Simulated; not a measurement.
According to the unnamed program at the PBEsol level (PAW), K2S in the anti-fluorite structure (Fm-3m) relaxes to a = 7.336 Å. K has 4 nearest neighbours from 3.18 Å (tetrahedral); S has 8 nearest neighbours from 3.18 Å (cubic). Against the elements it lies at -1.08 eV/atom, with no fitted shifts.

It is gapped at this level: 2.35 eV (indirect). The valence maximum lies at X and the conduction minimum at Γ. The screened hybrid HSE06 puts the gap at 3.39 eV. The electron mass is 0.35 mₑ (isotropic).

The bulk modulus is 20.0 GPa. The relaxed-ion elastic constants in GPa are C11 = 36.1, C12 = 12.0, C44 = 9.0. The elastic constants imply a Debye temperature near 241 K. Perturbation theory gives ε∞ = 3.16. Born charges are K +0.97, S -1.93 e. Bader charges are K +0.75, S -1.50 e.

Measured, for comparison: a (Å) 7.391 [temperature not stated; as given in Syrotyuk, Shved, Condensed Matter Physics (2015), arXiv:1510.06546] against 7.336; ΔH_f (eV/atom) -1.31 [room temperature; 298 K; as given in Yubo Zhang, Daniil A. Kitchaev, Julia Yang et al., npj Computational Materials (2018), doi:10.1038/s41524-018-0065-z] against -1.08. The calculation is for a static lattice.

The PBEsol relaxation kept the symmetry of its start. The references are the lowest solids computed at this level, not always the standard phases.

Potentials: the later of the program's two PAW sets.
